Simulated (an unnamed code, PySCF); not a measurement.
# Lattice parameter a of some phosphides, arsenides and antimonides

Method: Hartree–Fock (unnamed code, PySCF; the runs differ in potentials, basis or settings). References are measured values corrected to a static lattice or taken at low temperature (these still hold zero-point motion). The table is a random draw of 6 from 7 solids with such references.

Values in Å.

| solid | reference | Hartree–Fock | error (%) |
|---|---|---|---|
| zinc-blende InAs | 6.047 | 6.175 | +2.12 |
| zinc-blende AlP | 5.451 | 5.537 | +1.58 |
| zinc-blende BP | 4.525 | 4.584 | +1.30 |
| zinc-blende AlAs | 5.649 | 5.718 | +1.22 |
| zinc-blende InP | 5.858 | 5.979 | +2.07 |
| zinc-blende InSb | 6.468 | 6.625 | +2.43 |

Over these 6 solids the mean error is +1.79 %, the mean absolute error 1.79 % (median 1.82 %), and the worst case zinc-blende InSb at +2.43 %; the value is above the reference in 6 of 6 cases. Over all 7 the mean error is +1.82 % and the mean absolute error 1.82 % (median 2.01 %).

All these references are brought to a static lattice.

Spin–orbit coupling is left out, also for the solids with elements from indium on (zinc-blende InAs, zinc-blende InP, zinc-blende InSb); its size isn't shown.

Differences are worked out from the printed values.

The unnamed code's density-functional and Hartree–Fock values are scalar-relativistic unless marked +SOC, with PAW data made under PBE.

Not in this set, of the phosphides, arsenides and antimonides with a reference value in our tables and a result at some level: 14 for a reference at room or unstated temperature; 1 for no value at Hartree–Fock (not run, a failed fit, an unstable or unbound cell, or a value held back for tests). These can be a level's worst cases. At least 3 more with a reference value are held back for tests. Layered and molecular crystals are counted apart.

References as tabulated in Mejia-Rodriguez and Trickey (2018), arXiv:1807.09216.
